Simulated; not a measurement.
BaS (rock salt): measured values beside static-lattice DFT from the program (plane waves, PAW), each functional on its own relaxed cell.

Basis and source of the measured values:
- a, V: room temperature; as given in M J Lucero, T M Henderson, G E Scuseria, Journal of Physics Condensed Matter (2012), arXiv:1111.4515
- gap: optical gap; below room temperature; 113 K; as given in M J Lucero, T M Henderson, G E Scuseria, Journal of Physics Condensed Matter (2012), arXiv:1111.4515
- ΔH_f: room temperature; 298 K; as given in Yubo Zhang, Daniil A. Kitchaev, Julia Yang et al., npj Computational Materials (2018), doi:10.1038/s41524-018-0065-z

```csv
quantity,measured,PBEsol
a (Å),6.389,6.332
V (Å³/atom),32.60,31.73
gap (eV),3.88,2.04
ΔH_f (eV/atom),-2.38,-2.15
gap with spin–orbit coupling (eV),3.88,1.99
```

Where the basis is not the static lattice, differences also hold thermal and zero-point effects, which the calculations leave out.

The cell was relaxed under the symmetry of its start. Spin–orbit coupling is left out wherever it is not named.

Potentials: the later of the program's two PAW sets.

The program is a plane-wave DFT code.

Formation energies count from the lowest solids of the elements computed at the same level, not from gases.
